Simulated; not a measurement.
Rock-salt CaTe, treated with PBE0 (PAW).

Numerical settings: plane-wave cutoff 460 eV, 8×8×8 k mesh, Fermi–Dirac smearing 0.01 eV, scalar-relativistic PAW data made under PBE.

Pressure at four volumes; x = ln(V/32.397 Å³). One pressure is withheld.

```tsv
V (Å³/atom)	x	P (GPa)
30.777	-0.0513	?
31.298	-0.0345	1.521
32.397	0.0000	0.052
34.016	0.0488	-1.702
```

Task: Pass a parabola P(x) through the three rows shown, estimate the bulk modulus and its pressure derivative near zero pressure, and predict the withheld pressure.

Result: Slopes between the rows: (0.052 − (1.521))/(0.0000 − (-0.0345)) = -42.58 and (-1.702 − (0.052))/(0.0488 − (0.0000)) = -35.94 GPa. Their difference over the span 0.0833 is c = 6.64/0.0833 = 79.7 GPa, so P(x) = 1.521 + (-42.58)(x − (-0.0345)) + 79.7 (x − (-0.0345))(x − (0.0000)). At the middle row B = −dP/dx = −[-42.58 + 79.7 × 0.0345] = 39.8 GPa, and B′ = dB/dP = 2c/B = 4.0. At x = -0.0513 the parabola gives 2.305 GPa; the run gives 2.311 GPa. The Birch–Murnaghan fit to the energies at all volumes has B0 = 39.5 GPa and B′ = 4.1.

Measured, for comparison: bulk modulus 41.8 GPa (temperature not stated, not corrected to a static lattice; as tabulated in Roshan et al. (2021), arXiv:2110.13857). Computed less measured: bulk modulus -6 % (against room or unstated temperature, where such soft solids are markedly softer).

Spin–orbit coupling is not included.

The program is a quantum-chemistry and plane-wave code.
